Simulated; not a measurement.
# O₂+ (quartet): B97M-V, PBE0 over a scan of the distance O1–O2, 6-31G

Aim: run O₂+ (quartet) with these functionals over a scan of the distance O1–O2, and hold them against the top wave-function level at the same points.

The runs use an electronic-structure code, Gaussian basis; 6-31G, all electrons in the functionals.

To be run: B97M-V, PBE0, at 1.080 Å; 1.194 Å; 1.346 Å; 1.468 Å; 1.618 Å; 1.858 Å; 2.105 Å; 2.459 Å; 2.971 Å; 3.673 Å; 4.479 Å.

25 further runs of the same task are left out: 1 for a known fault of the program, 20 that didn't finish, 4 set aside as unsound or not needed. Runs told in other sessions of the task aren't counted.

### Step 1. The geometry

The geometry derives from a PBE0/def2-TZVP stationary point (not a proven minimum). One bond is set to the value named and the two fragments are kept rigid.

2 atoms, charge 1, spin multiplicity 4.

Atoms are counted from 1 here; the program's logs count them from 0.

Bond lengths: O1–O2 1.346 Å.

No dispersion term is added; B97M-V holds VV10 nonlocal correlation.

The geometry shown and the zero of energy belong to the point 1.346 Å. The yardstick, FCI, and other wave-function levels (R restricted, U unrestricted, valence and pair active spaces) come from earlier runs.

### Step 2. B97M-V, 1.080 Å

Input file in.yaml:

```yaml
crystal:
  periodic: [false, false, false]
  atoms:
    - {symbol: O, position_ang: [0.000000, 0.000000, 0.000000]}
    - {symbol: O, position_ang: [0.000000, 0.000000, 1.080000]}
basis:
  gaussian: {orbitals: 6-31G}
total_charge: 1
magnetization: {spin_polarized: true, initial_magnetization: 3}
hamiltonian: {xc: {name: B97M-V}}
```

The run is started by

```bash
$ dft run in.yaml --threads 1 --pin off --events-out ev --progress --plain --max-ram 2393MiB
```

What it wrote, shortened:

```text
Functional definition: B97M-V
  name "B97M-V"
  cite "Mardirossian & Head-Gordon, J. Chem. Phys. 142, 074111 (2015) doi:10.1063/1.4907719"
  cite "Becke, J. Chem. Phys. 107, 8554 (1997) doi:10.1063/1.475007"
  cite "Vydrov & Van Voorhis, J. Chem. Phys. 133, 244103 (2010) doi:10.1063/1.3521275"
  # Of w^i u^j: cxij and so on, Table III.
[...]
  gx(w, u) = cx00 + cx01*u + cx02*u^2 + (cx10 + cx11*u)*w
  gss(w, u) = css00 + css02*u^2 + css10*w + (css32*w^3 + css42*w^4)*u^2
  gos(w, u) = cos00 + cos01*u + cos03*u^3 + cos10*w + cos32*w^3*u^2
[...]
      + integral(e_c_pw_mod_opposite_spin*gos(b97_w_opposite, b97_u_opposite)) + vv10(b, c)
155 factors; integrals over basis functions are off by at most 9.5e-5 eV
[...]
mean field -4067.76568083 eV, -149.4876315397 hartree, gradient 1.6e-6 eV, S^2 3.758436; 3 other end points of the search recorded, 0 dependent functions left out
reference -4067.76569185 eV, -149.4876319448 hartree; 9, 6 occupied and 9, 12 virtual orbitals, 155 factors
Total energy: -4067.76569185 eV, -149.4876319448 hartree
```

It took 3 s on 1 thread of Arm Neoverse V2, shared host.

From the report: ⟨S²⟩ of the determinant 3.758 (pure quartet: 3.75).

### Step 3. B97M-V, 1.194 Å

in.yaml: that of step 2 with these lines changed.

```diff
@@ -4,3 +4,3 @@
     - {symbol: O, position_ang: [0.000000, 0.000000, 0.000000]}
-    - {symbol: O, position_ang: [0.000000, 0.000000, 1.080000]}
+    - {symbol: O, position_ang: [0.000000, 0.000000, 1.194000]}
 basis:
```

The command is unchanged.

What it wrote, shortened:

```text
Functional definition: B97M-V
  name "B97M-V"
  cite "Mardirossian & Head-Gordon, J. Chem. Phys. 142, 074111 (2015) doi:10.1063/1.4907719"
  cite "Becke, J. Chem. Phys. 107, 8554 (1997) doi:10.1063/1.475007"
  cite "Vydrov & Van Voorhis, J. Chem. Phys. 133, 244103 (2010) doi:10.1063/1.3521275"
  # Of w^i u^j: cxij and so on, Table III.
[...]
  gx(w, u) = cx00 + cx01*u + cx02*u^2 + (cx10 + cx11*u)*w
  gss(w, u) = css00 + css02*u^2 + css10*w + (css32*w^3 + css42*w^4)*u^2
  gos(w, u) = cos00 + cos01*u + cos03*u^3 + cos10*w + cos32*w^3*u^2
[...]
      + integral(e_c_pw_mod_opposite_spin*gos(b97_w_opposite, b97_u_opposite)) + vv10(b, c)
155 factors; integrals over basis functions are off by at most 9.7e-5 eV
[...]
mean field -4070.45003651 eV, -149.5862797917 hartree, gradient 1.0e-5 eV, S^2 3.758780; 2 other end points of the search recorded, 0 dependent functions left out
reference -4070.45004766 eV, -149.5862802015 hartree; 9, 6 occupied and 9, 12 virtual orbitals, 155 factors
Total energy: -4070.45004766 eV, -149.5862802015 hartree
```

Run time: 1.4 s. Hardware: 1 thread of Arm Neoverse V2, shared host.

From the report: ⟨S²⟩ of the determinant 3.759 (pure quartet: 3.75).

### Step 4. B97M-V, 1.346 Å

in.yaml: that of step 3 with these lines changed.

```diff
@@ -4,3 +4,3 @@
     - {symbol: O, position_ang: [0.000000, 0.000000, 0.000000]}
-    - {symbol: O, position_ang: [0.000000, 0.000000, 1.194000]}
+    - {symbol: O, position_ang: [0.000000, 0.000000, 1.345600]}
 basis:
```

Same command.

What it wrote, shortened:

```text
Functional definition: B97M-V
  name "B97M-V"
  cite "Mardirossian & Head-Gordon, J. Chem. Phys. 142, 074111 (2015) doi:10.1063/1.4907719"
  cite "Becke, J. Chem. Phys. 107, 8554 (1997) doi:10.1063/1.475007"
  cite "Vydrov & Van Voorhis, J. Chem. Phys. 133, 244103 (2010) doi:10.1063/1.3521275"
  # Of w^i u^j: cxij and so on, Table III.
[...]
  gx(w, u) = cx00 + cx01*u + cx02*u^2 + (cx10 + cx11*u)*w
  gss(w, u) = css00 + css02*u^2 + css10*w + (css32*w^3 + css42*w^4)*u^2
  gos(w, u) = cos00 + cos01*u + cos03*u^3 + cos10*w + cos32*w^3*u^2
[...]
      + integral(e_c_pw_mod_opposite_spin*gos(b97_w_opposite, b97_u_opposite)) + vv10(b, c)
155 factors; integrals over basis functions are off by at most 9.9e-5 eV
[...]
mean field -4071.80628569 eV, -149.6361210296 hartree, gradient 2.6e-5 eV, S^2 3.758812; 1 other end points of the search recorded, 0 dependent functions left out
reference -4071.80629709 eV, -149.6361214487 hartree; 9, 6 occupied and 9, 12 virtual orbitals, 155 factors
Total energy: -4071.80629709 eV, -149.6361214487 hartree
```

Run time: 1.3 s. Hardware: 1 thread of Arm Neoverse V2, shared host.

From the report: ⟨S²⟩ of the determinant 3.759 (pure quartet: 3.75).

### Step 5. B97M-V, 1.468 Å

in.yaml: that of step 4 with these lines changed.

```diff
@@ -4,3 +4,3 @@
     - {symbol: O, position_ang: [0.000000, 0.000000, 0.000000]}
-    - {symbol: O, position_ang: [0.000000, 0.000000, 1.345600]}
+    - {symbol: O, position_ang: [0.000000, 0.000000, 1.468000]}
 basis:
```

Same command.

What it wrote, shortened:

```text
Functional definition: B97M-V
  name "B97M-V"
  cite "Mardirossian & Head-Gordon, J. Chem. Phys. 142, 074111 (2015) doi:10.1063/1.4907719"
  cite "Becke, J. Chem. Phys. 107, 8554 (1997) doi:10.1063/1.475007"
  cite "Vydrov & Van Voorhis, J. Chem. Phys. 133, 244103 (2010) doi:10.1063/1.3521275"
  # Of w^i u^j: cxij and so on, Table III.
[...]
  gx(w, u) = cx00 + cx01*u + cx02*u^2 + (cx10 + cx11*u)*w
  gss(w, u) = css00 + css02*u^2 + css10*w + (css32*w^3 + css42*w^4)*u^2
  gos(w, u) = cos00 + cos01*u + cos03*u^3 + cos10*w + cos32*w^3*u^2
[...]
      + integral(e_c_pw_mod_opposite_spin*gos(b97_w_opposite, b97_u_opposite)) + vv10(b, c)
153 factors; integrals over basis functions are off by at most 9.9e-5 eV
[...]
mean field -4072.02468057 eV, -149.6441468936 hartree, gradient 4.5e-5 eV, S^2 3.758389; 1 other end points of the search recorded, 0 dependent functions left out
reference -4072.02469219 eV, -149.6441473206 hartree; 9, 6 occupied and 9, 12 virtual orbitals, 153 factors
Total energy: -4072.02469219 eV, -149.6441473206 hartree
```

It took 1.3 s on 1 thread of Arm Neoverse V2, shared host.

From the report: ⟨S²⟩ of the determinant 3.758 (pure quartet: 3.75).

From 1.346 Å: -5.0 kcal/mol.

### Step 6. B97M-V, 1.618 Å

in.yaml: that of step 5 with these lines changed.

```diff
@@ -4,3 +4,3 @@
     - {symbol: O, position_ang: [0.000000, 0.000000, 0.000000]}
-    - {symbol: O, position_ang: [0.000000, 0.000000, 1.468000]}
+    - {symbol: O, position_ang: [0.000000, 0.000000, 1.618000]}
 basis:
```

The command is unchanged.

What it wrote, shortened:

```text
Functional definition: B97M-V
  name "B97M-V"
  cite "Mardirossian & Head-Gordon, J. Chem. Phys. 142, 074111 (2015) doi:10.1063/1.4907719"
  cite "Becke, J. Chem. Phys. 107, 8554 (1997) doi:10.1063/1.475007"
  cite "Vydrov & Van Voorhis, J. Chem. Phys. 133, 244103 (2010) doi:10.1063/1.3521275"
  # Of w^i u^j: cxij and so on, Table III.
[...]
  gx(w, u) = cx00 + cx01*u + cx02*u^2 + (cx10 + cx11*u)*w
  gss(w, u) = css00 + css02*u^2 + css10*w + (css32*w^3 + css42*w^4)*u^2
  gos(w, u) = cos00 + cos01*u + cos03*u^3 + cos10*w + cos32*w^3*u^2
[...]
      + integral(e_c_pw_mod_opposite_spin*gos(b97_w_opposite, b97_u_opposite)) + vv10(b, c)
151 factors; integrals over basis functions are off by at most 1.0e-4 eV
[...]
mean field -4071.78287715 eV, -149.6352607817 hartree, gradient 2.5e-5 eV, S^2 3.757799; 2 other end points of the search recorded, 0 dependent functions left out
reference -4071.78288904 eV, -149.6352612185 hartree; 9, 6 occupied and 9, 12 virtual orbitals, 151 factors
Total energy: -4071.78288904 eV, -149.6352612185 hartree
```

It took 1.4 s on 1 thread of Arm Neoverse V2, shared host.

From the report: ⟨S²⟩ of the determinant 3.758 (pure quartet: 3.75).

From 1.346 Å: +0.5 kcal/mol.

### Step 7. B97M-V, 1.858 Å

in.yaml: that of step 6 with these lines changed.

```diff
@@ -4,3 +4,3 @@
     - {symbol: O, position_ang: [0.000000, 0.000000, 0.000000]}
-    - {symbol: O, position_ang: [0.000000, 0.000000, 1.618000]}
+    - {symbol: O, position_ang: [0.000000, 0.000000, 1.858000]}
 basis:
```

The command is unchanged.

What it wrote, shortened:

```text
Functional definition: B97M-V
  name "B97M-V"
  cite "Mardirossian & Head-Gordon, J. Chem. Phys. 142, 074111 (2015) doi:10.1063/1.4907719"
  cite "Becke, J. Chem. Phys. 107, 8554 (1997) doi:10.1063/1.475007"
  cite "Vydrov & Van Voorhis, J. Chem. Phys. 133, 244103 (2010) doi:10.1063/1.3521275"
  # Of w^i u^j: cxij and so on, Table III.
[...]
  gx(w, u) = cx00 + cx01*u + cx02*u^2 + (cx10 + cx11*u)*w
  gss(w, u) = css00 + css02*u^2 + css10*w + (css32*w^3 + css42*w^4)*u^2
  gos(w, u) = cos00 + cos01*u + cos03*u^3 + cos10*w + cos32*w^3*u^2
[...]
      + integral(e_c_pw_mod_opposite_spin*gos(b97_w_opposite, b97_u_opposite)) + vv10(b, c)
150 factors; integrals over basis functions are off by at most 2.0e-4 eV
[...]
mean field -4071.04723486 eV, -149.6082264260 hartree, gradient 1.1e-5 eV, S^2 4.107440; 12 other end points of the search recorded, 0 dependent functions left out
reference -4071.04724728 eV, -149.6082268827 hartree; 9, 6 occupied and 9, 12 virtual orbitals, 150 factors
Total energy: -4071.04724728 eV, -149.6082268827 hartree
```

It took 4.8 s on 1 thread of Arm Neoverse V2, shared host.

From the report: ⟨S²⟩ of the determinant 4.107 (pure quartet: 3.75).

From 1.346 Å: +17.5 kcal/mol.

### Step 8. B97M-V, 2.105 Å

in.yaml: that of step 7 with these lines changed.

```diff
@@ -4,3 +4,3 @@
     - {symbol: O, position_ang: [0.000000, 0.000000, 0.000000]}
-    - {symbol: O, position_ang: [0.000000, 0.000000, 1.858000]}
+    - {symbol: O, position_ang: [0.000000, 0.000000, 2.105000]}
 basis:
```

The command is unchanged.

What it wrote, shortened:

```text
Functional definition: B97M-V
  name "B97M-V"
  cite "Mardirossian & Head-Gordon, J. Chem. Phys. 142, 074111 (2015) doi:10.1063/1.4907719"
  cite "Becke, J. Chem. Phys. 107, 8554 (1997) doi:10.1063/1.475007"
  cite "Vydrov & Van Voorhis, J. Chem. Phys. 133, 244103 (2010) doi:10.1063/1.3521275"
  # Of w^i u^j: cxij and so on, Table III.
[...]
  gx(w, u) = cx00 + cx01*u + cx02*u^2 + (cx10 + cx11*u)*w
  gss(w, u) = css00 + css02*u^2 + css10*w + (css32*w^3 + css42*w^4)*u^2
  gos(w, u) = cos00 + cos01*u + cos03*u^3 + cos10*w + cos32*w^3*u^2
[...]
      + integral(e_c_pw_mod_opposite_spin*gos(b97_w_opposite, b97_u_opposite)) + vv10(b, c)
150 factors; integrals over basis functions are off by at most 2.9e-4 eV
[...]
mean field -4070.95187702 eV, -149.6047220904 hartree, gradient 3.9e-6 eV, S^2 4.737427; 14 other end points of the search recorded, 0 dependent functions left out
reference -4070.95189016 eV, -149.6047225729 hartree; 9, 6 occupied and 9, 12 virtual orbitals, 150 factors
Total energy: -4070.95189016 eV, -149.6047225729 hartree
```

Wall time 12 s (1 thread of Arm Neoverse V2, shared host).

From the report: ⟨S²⟩ of the determinant 4.737 (pure quartet: 3.75). The determinant of B97M-V (⟨S²⟩ 4.74) is far from a pure spin state, so its energy mixes those of several spin states; that is harmless only where they are near-degenerate.

From 1.346 Å: +19.7 kcal/mol.

### Step 9. B97M-V, 2.459 Å

in.yaml: that of step 8 with these lines changed.

```diff
@@ -4,3 +4,3 @@
     - {symbol: O, position_ang: [0.000000, 0.000000, 0.000000]}
-    - {symbol: O, position_ang: [0.000000, 0.000000, 2.105000]}
+    - {symbol: O, position_ang: [0.000000, 0.000000, 2.459000]}
 basis:
```

Same command.

What it wrote, shortened:

```text
Functional definition: B97M-V
  name "B97M-V"
  cite "Mardirossian & Head-Gordon, J. Chem. Phys. 142, 074111 (2015) doi:10.1063/1.4907719"
  cite "Becke, J. Chem. Phys. 107, 8554 (1997) doi:10.1063/1.475007"
  cite "Vydrov & Van Voorhis, J. Chem. Phys. 133, 244103 (2010) doi:10.1063/1.3521275"
  # Of w^i u^j: cxij and so on, Table III.
[...]
  gx(w, u) = cx00 + cx01*u + cx02*u^2 + (cx10 + cx11*u)*w
  gss(w, u) = css00 + css02*u^2 + css10*w + (css32*w^3 + css42*w^4)*u^2
  gos(w, u) = cos00 + cos01*u + cos03*u^3 + cos10*w + cos32*w^3*u^2
[...]
      + integral(e_c_pw_mod_opposite_spin*gos(b97_w_opposite, b97_u_opposite)) + vv10(b, c)
152 factors; integrals over basis functions are off by at most 2.6e-4 eV
[...]
mean field -4070.87518158 eV, -149.6019035846 hartree, gradient 4.0e-6 eV, S^2 4.753725; 12 other end points of the search recorded, 0 dependent functions left out
reference -4070.87519529 eV, -149.6019040887 hartree; 9, 6 occupied and 9, 12 virtual orbitals, 152 factors
Total energy: -4070.87519529 eV, -149.6019040887 hartree
```

Run time: 7 s. Hardware: 1 thread of Arm Neoverse V2, shared host.

From the report: ⟨S²⟩ of the determinant 4.754 (pure quartet: 3.75). The determinant of B97M-V (⟨S²⟩ 4.75) is far from a pure spin state, so its energy mixes those of several spin states; that is harmless only where they are near-degenerate.

From 1.346 Å: +21.5 kcal/mol.

### Step 10. B97M-V, 2.971 Å

in.yaml: that of step 9 with these lines changed.

```diff
@@ -4,3 +4,3 @@
     - {symbol: O, position_ang: [0.000000, 0.000000, 0.000000]}
-    - {symbol: O, position_ang: [0.000000, 0.000000, 2.459000]}
+    - {symbol: O, position_ang: [0.000000, 0.000000, 2.971000]}
 basis:
```

The command is unchanged.

What it wrote, shortened:

```text
Functional definition: B97M-V
  name "B97M-V"
  cite "Mardirossian & Head-Gordon, J. Chem. Phys. 142, 074111 (2015) doi:10.1063/1.4907719"
  cite "Becke, J. Chem. Phys. 107, 8554 (1997) doi:10.1063/1.475007"
  cite "Vydrov & Van Voorhis, J. Chem. Phys. 133, 244103 (2010) doi:10.1063/1.3521275"
  # Of w^i u^j: cxij and so on, Table III.
[...]
  gx(w, u) = cx00 + cx01*u + cx02*u^2 + (cx10 + cx11*u)*w
  gss(w, u) = css00 + css02*u^2 + css10*w + (css32*w^3 + css42*w^4)*u^2
  gos(w, u) = cos00 + cos01*u + cos03*u^3 + cos10*w + cos32*w^3*u^2
[...]
      + integral(e_c_pw_mod_opposite_spin*gos(b97_w_opposite, b97_u_opposite)) + vv10(b, c)
153 factors; integrals over basis functions are off by at most 1.0e-4 eV
[...]
mean field -4070.67764607 eV, -149.5946442888 hartree, gradient 5.5e-7 eV, S^2 4.756484; 14 other end points of the search recorded, 0 dependent functions left out
reference -4070.67766065 eV, -149.5946448246 hartree; 9, 6 occupied and 9, 12 virtual orbitals, 153 factors
Total energy: -4070.67766065 eV, -149.5946448246 hartree
```

It took 14 s on 1 thread of Arm Neoverse V2, shared host.

From the report: ⟨S²⟩ of the determinant 4.756 (pure quartet: 3.75). The determinant of B97M-V (⟨S²⟩ 4.76) is far from a pure spin state, so its energy mixes those of several spin states; that is harmless only where they are near-degenerate.

From 1.346 Å: +26.0 kcal/mol.

### Step 11. B97M-V, 3.673 Å

in.yaml: that of step 10 with these lines changed.

```diff
@@ -4,3 +4,3 @@
     - {symbol: O, position_ang: [0.000000, 0.000000, 0.000000]}
-    - {symbol: O, position_ang: [0.000000, 0.000000, 2.971000]}
+    - {symbol: O, position_ang: [0.000000, 0.000000, 3.673000]}
 basis:
```

The command is unchanged.

What it wrote, shortened:

```text
Functional definition: B97M-V
  name "B97M-V"
  cite "Mardirossian & Head-Gordon, J. Chem. Phys. 142, 074111 (2015) doi:10.1063/1.4907719"
  cite "Becke, J. Chem. Phys. 107, 8554 (1997) doi:10.1063/1.475007"
  cite "Vydrov & Van Voorhis, J. Chem. Phys. 133, 244103 (2010) doi:10.1063/1.3521275"
  # Of w^i u^j: cxij and so on, Table III.
[...]
  gx(w, u) = cx00 + cx01*u + cx02*u^2 + (cx10 + cx11*u)*w
  gss(w, u) = css00 + css02*u^2 + css10*w + (css32*w^3 + css42*w^4)*u^2
  gos(w, u) = cos00 + cos01*u + cos03*u^3 + cos10*w + cos32*w^3*u^2
[...]
      + integral(e_c_pw_mod_opposite_spin*gos(b97_w_opposite, b97_u_opposite)) + vv10(b, c)
150 factors; integrals over basis functions are off by at most 2.5e-4 eV
[...]
mean field -4070.62516286 eV, -149.5927155663 hartree, gradient 2.1e-6 eV, S^2 4.756159; 16 other end points of the search recorded, 0 dependent functions left out
reference -4070.62517882 eV, -149.5927161527 hartree; 9, 6 occupied and 9, 12 virtual orbitals, 150 factors
Total energy: -4070.62517882 eV, -149.5927161527 hartree
```

Wall time 32 s (1 thread of Arm Neoverse V2, shared host).

From the report: ⟨S²⟩ of the determinant 4.756 (pure quartet: 3.75). The determinant of B97M-V (⟨S²⟩ 4.76) is far from a pure spin state, so its energy mixes those of several spin states; that is harmless only where they are near-degenerate.

From 1.346 Å: +27.2 kcal/mol.

### Step 12. B97M-V, 4.479 Å

in.yaml: that of step 11 with these lines changed.

```diff
@@ -4,3 +4,3 @@
     - {symbol: O, position_ang: [0.000000, 0.000000, 0.000000]}
-    - {symbol: O, position_ang: [0.000000, 0.000000, 3.673000]}
+    - {symbol: O, position_ang: [0.000000, 0.000000, 4.479000]}
 basis:
```

Launched as before.

What it wrote, shortened:

```text
Functional definition: B97M-V
  name "B97M-V"
  cite "Mardirossian & Head-Gordon, J. Chem. Phys. 142, 074111 (2015) doi:10.1063/1.4907719"
  cite "Becke, J. Chem. Phys. 107, 8554 (1997) doi:10.1063/1.475007"
  cite "Vydrov & Van Voorhis, J. Chem. Phys. 133, 244103 (2010) doi:10.1063/1.3521275"
  # Of w^i u^j: cxij and so on, Table III.
[...]
  gx(w, u) = cx00 + cx01*u + cx02*u^2 + (cx10 + cx11*u)*w
  gss(w, u) = css00 + css02*u^2 + css10*w + (css32*w^3 + css42*w^4)*u^2
  gos(w, u) = cos00 + cos01*u + cos03*u^3 + cos10*w + cos32*w^3*u^2
[...]
      + integral(e_c_pw_mod_opposite_spin*gos(b97_w_opposite, b97_u_opposite)) + vv10(b, c)
150 factors; integrals over basis functions are off by at most 1.0e-4 eV
[...]
mean field -4070.70976586 eV, -149.5958246691 hartree, gradient 5.6e-6 eV, S^2 4.755918; 14 other end points of the search recorded, 0 dependent functions left out
reference -4070.70978290 eV, -149.5958252954 hartree; 9, 6 occupied and 9, 12 virtual orbitals, 150 factors
Total energy: -4070.70978290 eV, -149.5958252954 hartree
```

It took 14 s on 1 thread of Arm Neoverse V2, shared host.

From the report: ⟨S²⟩ of the determinant 4.756 (pure quartet: 3.75). The determinant of B97M-V (⟨S²⟩ 4.76) is far from a pure spin state, so its energy mixes those of several spin states; that is harmless only where they are near-degenerate.

From 1.346 Å: +25.3 kcal/mol.

### Step 13. PBE0, 1.080 Å

Input file in.yaml:

```yaml
crystal:
  periodic: [false, false, false]
  atoms:
    - {symbol: O, position_ang: [0.000000, 0.000000, 0.000000]}
    - {symbol: O, position_ang: [0.000000, 0.000000, 1.080000]}
basis:
  gaussian: {orbitals: 6-31G}
total_charge: 1
magnetization: {spin_polarized: true, initial_magnetization: 3}
hamiltonian: {xc: {name: PBE0}}
output: {orbitals: {seedname: orbitals}}
```

Same command.

What it wrote:

```text
Functional definition: PBE0
  name "PBE0"
  cite "Adamo & Barone, J. Chem. Phys. 110, 6158 (1999) doi:10.1063/1.478522"
  cite "Perdew, Burke & Ernzerhof, Phys. Rev. Lett. 77, 3865 (1996) doi:10.1103/PhysRevLett.77.3865"
  parent pbe
  parameter a = 0.25
  parameter kappa = 0.804
  parameter beta = 0.06672455060314922
  exchange = (1 - a)*pbe_x(kappa = kappa, mu = beta*pi^2/3) + a*exact_x
  correlation = pbe_c(beta = beta)
155 factors; integrals over basis functions are off by at most 9.5e-5 eV
mean field evaluation 1: about -4063.9212 eV, gradient 1.6e1 eV
mean field evaluation 2: about -4064.6317 eV, gradient 8.4e0 eV
mean field evaluation 4: about -4064.8948 eV, gradient 2.9e-1 eV
mean field evaluation 8: about -4064.8997 eV, gradient 2.8e-3 eV
mean field evaluation 16: about -4064.8997 eV, gradient 8.1e-6 eV
mean field -4064.89972540 eV, -149.3823096205 hartree, gradient 2.5e-6 eV, S^2 3.757691; 1 other end points of the search recorded, 0 dependent functions left out
reference -4064.89973206 eV, -149.3823098653 hartree; 9, 6 occupied and 9, 12 virtual orbitals, 155 factors
Total energy: -4064.89973206 eV, -149.3823098653 hartree
```

It took 0.33 s on 1 thread of Arm Neoverse V2, shared host.

From the report: ⟨S²⟩ of the determinant 3.758 (pure quartet: 3.75).

### Step 14. PBE0, 1.194 Å

Input file in.yaml:

```yaml
crystal:
  periodic: [false, false, false]
  atoms:
    - {symbol: O, position_ang: [0.000000, 0.000000, 0.000000]}
    - {symbol: O, position_ang: [0.000000, 0.000000, 1.194000]}
basis:
  gaussian: {orbitals: 6-31G}
total_charge: 1
magnetization: {spin_polarized: true, initial_magnetization: 3}
hamiltonian: {xc: {name: PBE0}}
output: {forces: true, orbitals: {seedname: orbitals}}
```

Launched as before.

What it wrote, shortened:

```text
Functional definition: PBE0
  name "PBE0"
  cite "Adamo & Barone, J. Chem. Phys. 110, 6158 (1999) doi:10.1063/1.478522"
  cite "Perdew, Burke & Ernzerhof, Phys. Rev. Lett. 77, 3865 (1996) doi:10.1103/PhysRevLett.77.3865"
  parent pbe
[...]
155 factors; integrals over basis functions are off by at most 9.7e-5 eV
[...]
mean field -4067.55486842 eV, -149.4798843266 hartree, gradient 5.1e-6 eV, S^2 3.756541; 1 other end points of the search recorded, 0 dependent functions left out
[...]
reference -4067.55487598 eV, -149.4798846044 hartree; 9, 6 occupied and 9, 12 virtual orbitals, 155 factors
Total energy: -4067.55487598 eV, -149.4798846044 hartree
Atom 0 at     0.000000     0.000000     0.000000 Å, force     0.000000    -0.000000   -14.873992 eV/Å
Atom 1 at     0.000000     0.000000     1.194000 Å, force    -0.000000     0.000000    14.873992 eV/Å
Dipole moment:     0.000000     0.000000    -0.000000 e Å
```

Run time: 0.36 s. Hardware: 1 thread of Arm Neoverse V2, shared host.

From the report: ⟨S²⟩ of the determinant 3.757 (pure quartet: 3.75).

(Continued in part 2 of 2.)
